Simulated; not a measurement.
# Chalcopyrite AgAlS2, band gap

Reference value: 3.6 eV (measured, temperature not stated, not corrected to a static lattice, direct or pseudo-direct at Γ; as tabulated in Ghosh et al. (2024), arXiv:2401.16805). Other published measurements give a markedly lower gap, so the ranking of the hybrids against this value is uncertain.

```tsv
level (code)	value (eV)
LDA	1.74
LDA+SOC	1.73 (direct)
PBE	1.96
PBE+SOC	?
RPBE	2.10
r²SCAN	2.50
r²SCAN+SOC	2.49 (direct)
HSE06	?
PBE0+SOC	?
```

**Question.** Some entries are withheld; supply them.

**Answer.** 
- PBE+SOC, value (eV): 1.94 (direct)
- HSE06, value (eV): 3.12
- PBE0+SOC, value (eV): 3.80 (direct)

Differences against the reference: LDA -1.86 eV, LDA+SOC -1.87 eV, PBE -1.64 eV, PBE+SOC -1.66 eV, RPBE -1.50 eV, r²SCAN -1.10 eV, r²SCAN+SOC -1.11 eV, HSE06 -0.48 eV, PBE0+SOC +0.20 eV.

Once the reference is moved by up to 0.25 eV (a margin picked here for doubts on the reference and the settings, and for temperature and zero-point motion) and values within 0.03 eV count as equal, the nearest can be PBE0+SOC (+0.20 eV) or HSE06 (-0.48 eV). By the same margin the farthest can be LDA+SOC (-1.87 eV) or LDA (-1.86 eV).

Semilocal Kohn–Sham gaps run low as a rule, and all computed gaps are for a static lattice, while measured ones hold electron–phonon shifts unless said otherwise. Spin–orbit coupling is included only where a level's name says +SOC; with heavier elements it mostly lowers gaps and can invert bands.  Values are at a cell taken from a published computational study, not a measured one (atoms relaxed with PBEsol). Cutoffs and k meshes differ between the levels. The program's density-functional and Hartree–Fock values are scalar-relativistic unless marked +SOC, with PAW data made under PBE.

Differences are worked out from the printed values.
